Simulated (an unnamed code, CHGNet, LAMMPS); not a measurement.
# Transverse phonon frequency at L of fcc Al: levels of theory against measurement

Reference value: 140 cm⁻¹ (measured, temperature not stated, not corrected to a static lattice; as tabulated in Savrasov and Savrasov (1996), arXiv:cond-mat/9604124).

```
level (code)                   value (cm⁻¹)  cell (Å³/atom)  difference (%)
-----------------------------  ------------  --------------  --------------
MEAM library.meam-Al (LAMMPS)           190           16.61             +36
CHGNet-r²SCAN (CHGNet)                   82           15.83             -41
r²SCAN (unnamed code)                         161           15.90           +15.0
```

Closest of these to the reference: r²SCAN (+15.0 %). Farthest off: CHGNet-r²SCAN (-41 %). No level tried lands within 5 %. Even the nearest is off by 15.0 %.

The reference has no zero-point or thermal correction, while the calculations are for a static lattice, so the differences are not the levels' errors alone.  Each level is taken at its own relaxed cell. The unnamed code's density-functional and Hartree–Fock values are scalar-relativistic unless marked +SOC, with PAW data made under PBE.

Empirical potentials (MEAM library.meam-Al) are fitted to chosen data, which need not cover the solid at hand: agreement can be built in, and what lay outside the fit can be far off. Machine-learned potentials (CHGNet-r²SCAN) are trained on DFT data, which may include these solids.

Differences are worked out from the printed values.

The unnamed code is an electronic-structure program.
